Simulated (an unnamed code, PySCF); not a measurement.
# Zinc-blende AlP: properties by level of theory

Reference values: lattice constant a 5.451 Å (measured, static lattice: zero-point anharmonic expansion removed; as tabulated in Mejia-Rodriguez and Trickey (2018), arXiv:1807.09216); cohesive energy 4.32 eV/atom (measured, static lattice: zero-point vibration energy added, our sources range from 4.20 to 4.32; as tabulated in Mejia-Rodriguez and Trickey (2018), arXiv:1807.09216).

```csv
level (code),equilibrium lattice constant a (Å),bulk modulus (GPa),cohesive energy (eV/atom)
HSE06 (unnamed code),[?],[?],4.12
HSE06-D3(BJ) (unnamed code),5.418,97.3,4.49
CCSD(T) (PySCF),5.465,92.8,4.45
```

Q: What belongs in the gaps?

A: 
- HSE06 (unnamed code), equilibrium lattice constant a (Å): 5.476
- HSE06 (unnamed code), bulk modulus (GPa): 90.8

Differences from the reference values (errors of the level alone only where the reference is corrected to a static lattice):

```csv
level,lattice constant a (%),cohesive energy (eV/atom)
HSE06,+0.46,-0.20
HSE06-D3(BJ),-0.61,+0.17
CCSD(T),+0.26,+0.13
```

Nearest: lattice constant a, CCSD(T); cohesive energy, not told apart by this reference.

The unnamed code's density-functional and Hartree–Fock values are scalar-relativistic unless marked +SOC, with PAW data made under PBE.

Differences are worked out from the printed values.

Free atoms are spin-polarised, in the lowest state found; at levels without +SOC their spin–orbit coupling is left out.

Computed values are for the static lattice.
